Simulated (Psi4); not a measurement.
# CS (carbon monosulfide): wB97X/cc-pVTZ

Aim: the vertical ionisation energy of CS (carbon monosulfide) at wB97X/cc-pVTZ, from 2 runs. 

Program for the calculation: Psi4 1.11.

7 further runs of the same task are left out: 5 that didn't finish, 2 set aside as unsound or not needed.

**Experimental background.**

From NIST CCCBDB, for the gas: dipole moment 1.98 D.

The runs below are set against these values where they give the same quantity.

## (1) Starting point

CS: 2 atoms, total charge 0, spin state singlet. SMILES: `[C-]#[S+]`. The bond length is the measured one.

Bond lengths: C1–S2 1.535 Å.

## (2) Energy and gradient at wB97X/cc-pVTZ

The input, cs.in:

```
memory 1600 mb

molecule {
  C      0.000000     0.000000     0.000000
  S      0.000000     0.000000     1.534941
  symmetry c1
}

set {
  basis                cc-pVTZ
  reference            rks
  puream               true
  e_convergence        1e-09
  d_convergence        1e-08
  scf_type             pk
  dft_radial_points    99
  dft_spherical_points 590
}

gradient('wb97x')
```

Started as:

```bash
$ psi4 cs.in cs.out -n 1
```

cs.out:

```text
[...]
  Running in c1 symmetry.
[...]
  Nuclear repulsion =   33.096394079199136
[...]
  Multiplicity = 1
[...]
  Nalpha       = 11
  Nbeta        = 11
[...]
    Number of basis functions: 64
[...]
   @RKS iter   1:  -436.18221485847602   -5.24431e-01   4.29261e-03 ADIIS/DIIS
[...]
   @RKS iter  10:  -436.22061073541892   -5.05906e-12   5.46520e-09 DIIS
[...]
    Orbital Energies [Eh]
    ---------------------
    Doubly Occupied:
       1A    -88.915460     2A    -10.367596     3A     -8.085669
       4A     -6.044270     5A     -6.044270     6A     -6.043336
       7A     -0.966184     8A     -0.635823     9A     -0.457327
      10A     -0.457327    11A     -0.420122
[...]
  @RKS Final Energy:  -436.22061073541892
   => Energetics <=
    Nuclear Repulsion Energy =             33.0963940791991362
    One-Electron Energy =                -665.9432646781963285
    Two-Electron Energy =                 219.8912102697851481
    DFT Exchange-Correlation Energy =     -23.2649504062068573
    Empirical Dispersion Energy =           0.0000000000000000
    VV10 Nonlocal Energy =                  0.0000000000000000
    Total Energy =                       -436.2206107354189157
[...]
 Multipole Moments:
 ------------------------------------------------------------------------------------
     Multipole            Electronic (a.u.)      Nuclear  (a.u.)        Total (a.u.)
 ------------------------------------------------------------------------------------
 L = 1.  Multiply by 2.5417464519 to convert [e a0] to [Debye]
 Dipole X            :         -0.0000000            0.0000000           -0.0000000
 Dipole Y            :          0.0000000            0.0000000            0.0000000
 Dipole Z            :          0.7097956            0.0110540            0.7208495
 Magnitude           :                                                    0.7208495
[...]
  -Total Gradient:
     Atom            X                  Y                   Z
    ------   -----------------  -----------------  -----------------
       1        0.000000000000    -0.000000000000    -0.010510752237
       2        0.000000000000     0.000000000000     0.010431261467
[...]
```

Run time: 12 s. Hardware: 1 thread of Intel Xeon 6975P-C (Granite Rapids), shared host; peak memory 0.65 GiB.

## (3) The doublet cation: a single-point energy at U-wB97X/cc-pVTZ

The input, job.py:

```python
import psi4

psi4.set_memory(1600000000)
psi4.set_num_threads(1)
psi4.set_output_file('output.dat', False)

m = psi4.geometry("""
1 2
C      0.000000     0.000000     0.000000
S      0.000000     0.000000     1.534941
symmetry c1
""")

options = {'reference': 'uks', 'puream': True, 'e_convergence': 1e-09, 'd_convergence': 1e-08, 'scf_type': 'pk', 'dft_radial_points': 99, 'dft_spherical_points': 590, 'maxiter': 200}
psi4.set_options(options)

E, wfn = psi4.energy('wb97x/cc-pVTZ', molecule=m, return_wfn=True)
psi4.oeprop(wfn, 'MAYER_INDICES', 'MULLIKEN_CHARGES', 'DIPOLE', title='WB97X')
print('E =', round(E, 9))
for k, v in sorted(psi4.core.scalar_variables().items()):
    print(f'{k:45s} {v:18.10f}')
```

Started as:

```bash
$ python job.py
```

output.dat:

```text
[...]
  Running in c1 symmetry.
[...]
  Nuclear repulsion =   33.096394079199136
[...]
  Multiplicity = 2
[...]
  Nalpha       = 11
  Nbeta        = 10
[...]
    Number of basis functions: 64
[...]
   @UKS iter   1:  -435.77203689352007   -1.14253e-01   2.80539e-03 DIIS/ADIIS
[...]
   @UKS iter  14:  -435.79854110231270   -1.76215e-12   3.57617e-09 DIIS
[...]
   @S^2 Observed:                8.549898045E-01
[...]
    Orbital Energies [Eh]
    ---------------------
    Alpha Occupied:
       1A    -89.271554     2A    -10.753420     3A     -8.431323
       4A     -6.393286     5A     -6.388360     6A     -6.388360
       7A     -1.291860     8A     -0.968453     9A     -0.810743
      10A     -0.768644    11A     -0.768644
    Alpha Virtual:
      12A     -0.319298    13A     -0.319298    14A     -0.084243
      15A      0.069543    16A      0.110765    17A      0.110765
      18A      0.143010    19A      0.143010    20A      0.147562
      21A      0.173137    22A      0.200659    23A      0.200659
      24A      0.248755    25A      0.248755    26A      0.452104
[...]
  @UKS Final Energy:  -435.79854110231270
   => Energetics <=
    Nuclear Repulsion Energy =             33.0963940791991362
    One-Electron Energy =                -658.4999662339446331
    Two-Electron Energy =                 212.7142964482839034
    DFT Exchange-Correlation Energy =     -23.1092653958511534
    Empirical Dispersion Energy =           0.0000000000000000
    VV10 Nonlocal Energy =                  0.0000000000000000
    Total Energy =                       -435.7985411023126971
[...]
 Multipole Moments:
 ------------------------------------------------------------------------------------
     Multipole            Electronic (a.u.)      Nuclear  (a.u.)        Total (a.u.)
 ------------------------------------------------------------------------------------
 L = 1.  Multiply by 2.5417464519 to convert [e a0] to [Debye]
 Dipole X            :         -0.0000000            0.0000000           -0.0000000
 Dipole Y            :          0.0000000            0.0000000            0.0000000
 Dipole Z            :         -0.3098086            0.0110540           -0.2987546
 Magnitude           :                                                    0.2987546
[...]
  Mulliken Charges: (a.u.)
   Center  Symbol    Alpha    Beta     Spin     Total
       1     C     3.45062  2.19235  1.25827  0.35704
       2     S     7.54938  7.80765 -0.25827  0.64296
   Total alpha = 11.00000, Total beta = 10.00000, Total charge =  1.00000
  Mayer Bond Indices:
  Total Bond Index:
  Irrep: 1 Size: 2 x 2
                 1                   2
[...]
```

On the terminal:

```text
E = -435.798541102
CURRENT ENERGY                                   -435.7985411023
CURRENT REFERENCE ENERGY                         -435.7985411023
DD SOLVATION ENERGY                                 0.0000000000
DFT FUNCTIONAL TOTAL ENERGY                      -435.7985411023
DFT TOTAL ENERGY                                 -435.7985411023
DFT VV10 ENERGY                                     0.0000000000
DFT XC ENERGY                                     -23.1092653959
GRID ELECTRONS ALPHA                               10.9999999777
GRID ELECTRONS BETA                                 9.9999999765
GRID ELECTRONS TOTAL                               20.9999999542
NUCLEAR REPULSION ENERGY                           33.0963940792
ONE-ELECTRON ENERGY                              -658.4999662339
PCM POLARIZATION ENERGY                             0.0000000000
PE ENERGY                                           0.0000000000
SCF ITERATION ENERGY                             -435.7985411023
SCF ITERATIONS                                     14.0000000000
SCF TOTAL ENERGY                                 -435.7985411023
TWO-ELECTRON ENERGY                               212.7142964483
XC GRID RADIAL POINTS                              99.0000000000
XC GRID SPHERICAL POINTS                          590.0000000000
XC GRID TOTAL POINTS                           108494.0000000000
```

Run time: 6.9 s. Hardware: 1 thread of Intel Xeon 6975P-C (Granite Rapids), shared host; peak memory 0.65 GiB.

## (4) What came out

Level: wB97X/cc-pVTZ.

| quantity | value |
| --- | --- |
| singlet CS: total energy | -436.22061 Eh |
| singlet CS: dipole moment | 1.83 D |
| singlet CS: HOMO energy | -11.43 eV |
| singlet CS: LUMO energy | 0.04 eV |
| singlet CS: HOMO–LUMO gap | 11.47 eV |
| singlet CS: largest force on an atom | 0.540 eV/Å |
| doublet cation: total energy | -435.79854 Eh |
| doublet cation: HOMO energy (highest over α and β) | -20.62 eV |
| doublet cation: LUMO energy (lowest over α and β) | -11.57 eV |
| doublet cation: ⟨S²⟩ | 0.855 |
| vertical ionisation energy (to the doublet cation) | 11.485 eV |

In words: The vertical ionisation energy comes to 11.49 eV (265 kcal/mol). The largest force (singlet CS) is 0.54 eV/Å: the shape isn't a stationary point for this species at this level. The negative HOMO energy of the first species, 11.43 eV, lies 0.05 eV below that difference. At wB97X/cc-pVTZ: The measured dipole moment is 1.98 D (NIST CCCBDB); the computed value is 0.15 D (7 %) too low. ⟨S²⟩ (doublet cation) is 0.85 where a pure doublet has 0.75: the reference is spin-contaminated.
